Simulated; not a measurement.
Problem. SiNi₃ (Cu3Au type, Pm-3m) is relaxed with PBE (plane waves, PAW). What lattice parameters of the conventional cell result?

Solution. a = 3.506 Å.

Problem. Is it a metal or does it have a gap at this level?

Solution. No gap at this level.

Measured, for comparison: a (Å) 3.510 [temperature not stated; as given in Metallic Nickel Silicides: Experiments and Theory for NiSi and First Principles Calculations for Other Phases, arXiv:1602.05840] against 3.506. The calculation is for a static lattice.

The cell was relaxed with PBE under the symmetry of its start. The workflow began spin-polarised and lost its moments.

Potentials: the later of the program's two PAW sets.
